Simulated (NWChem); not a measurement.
# O3 (ozone) at PBE0/6-311+G(d,p)

Aim: magnetic shielding of O3 (ozone). 

The results are computed with NWChem 7.3.0.

3 further runs of the same task are left out: 3 set aside as unsound or not needed.

### 1 Starting point

O3: 3 atoms, total charge 0, spin state singlet. SMILES: `O=[O+][O-]`. The shape is that of a PBE0-D4/def2-TZVP optimisation.

Bond lengths: O1–O2 1.238 Å, O2–O3 1.238 Å. Angles: O1–O2–O3 118.4°.

### 2 Magnetic shielding at PBE0/6-311+G(d,p)

mol.xyz reads:

```xyz
3

O      0.848700    -0.535900     0.409500
O     -0.228900    -0.317600    -0.159400
O     -0.619800     0.853500    -0.250100
```

mol.nw reads:

```
start mol
memory stack 880 mb heap 220 mb global 1100 mb
charge 0

geometry units angstrom noautosym nocenter noautoz
 load format xyz mol.xyz
end

basis spherical bse
 O library 6-311+G**
end

dft
 xc pbe0
 grid huge
 convergence energy 1e-08
 iterations 100
 mulliken
 noprint "final vectors analysis"
end

property
 shielding
end

task dft property
```

Launch:

```bash
$ nwchem mol.nw > mol.out
```

What values should one expect? Wanted: total energy; dipole moment; isotropic shielding of O1.

Answer, from the run:

At PBE0/6-311+G**:

```
                 quantity          value
             total energy  -225.24419 Eh
            dipole moment         0.73 D
isotropic shielding of O1    -1480.0 ppm
```

In words: The measured dipole moment is 0.53 D (NIST CCCBDB); the computed value is 0.20 D (37 %) too high.

**Sources of the measured values.**

From NIST CCCBDB, for the gas: dipole moment 0.53 D.

Cost: the NWChem run behind this (3 atoms in its input) took 59 s on one thread of Intel Xeon Platinum 8488C (Sapphire Rapids). The host was shared with other jobs.
